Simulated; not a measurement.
For rock-salt ScN, r²SCAN-D4 (PAW) gives:

| Property | Result |
|---|---|
| lattice constant a | 4.484 Å |
| bulk modulus B0 | 217 GPa |

Question: What does Hartree–Fock (PAW) give for the same quantities?

Answer: 
- lattice constant a: 4.562 Å (increases by 1.7 %)
- bulk modulus: 218 GPa (stays essentially unchanged)

For comparison: lattice constant a 4.501 Å (measured, room temperature, no zero-point or thermal correction, our sources range from 4.500 to 4.520; as tabulated in Ekuma et al. (2012), arXiv:1206.4277).

Changes are worked out from the printed values.

Unless a cell is named, each level is at its own relaxed cell (r²SCAN-D4 11.27, Hartree–Fock 11.87 Å³/atom).

The program's density-functional and Hartree–Fock values are scalar-relativistic unless marked +SOC, with PAW data made under PBE.
